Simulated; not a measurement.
## PBE against other levels and measurement: rock-salt NaBr

Programs: an electronic-structure code.

Task: For which of these properties of rock-salt NaBr does PBE miss the measurement, in which direction and by how much: lattice constant a, bulk modulus, band gap?

Result: PBE is well off the measurement for the lattice constant a (+1.86 %); bulk modulus (-14.2 %); band gap (-3.11 eV, at least halved by G0W0@PBE).

| property | PBE | LDA | HSE06 | G0W0@PBE | reference | PBE less reference |
|---|---|---|---|---|---|---|
| lattice constant a (Å) | 6.036 | 5.785 | 5.992 | – | 5.926 | +1.86 % |
| bulk modulus B0 (GPa) | 19.4 | 26.5 | 20.4 | – | 22.6 | -14.2 % |
| cohesive energy (eV/atom) | 2.81 | 3.19 | 2.84 | – | 3.03 | not scored |
| band gap (eV), at the measured cell, all with SOC | 3.99 | 3.61 | 5.19 | 6.59 | 7.1* | -3.11 eV |

A star marks values at room or unstated temperature without corrections; heat and zero-point motion as a rule enlarge cells and lower moduli and gaps.

Low-temperature values still hold zero-point motion unless their source removed it.

Called well off clearly beyond 0.67 % for the lattice constant a, 10.7 % for the bulk modulus, 0.99 eV for the band gap (bounds picked here from the quality of each reference).

Not scored: cohesive energy (spin–orbit coupling left out).

The references are measured values: lattice constant a low temperature, bulk modulus low temperature, cohesive energy corrected to a static lattice, band gap unstated.

Unless a row names a cell, each level is at its own relaxed cell.

Density-functional gaps are differences of (generalised) Kohn–Sham levels.

The program's density-functional and Hartree–Fock values are scalar-relativistic unless marked +SOC, with PAW data made under PBE.

References as tabulated in Doll and Stoll (1998), arXiv:cond-mat/9801031; Aguado et al. (1998), arXiv:cond-mat/9809176.
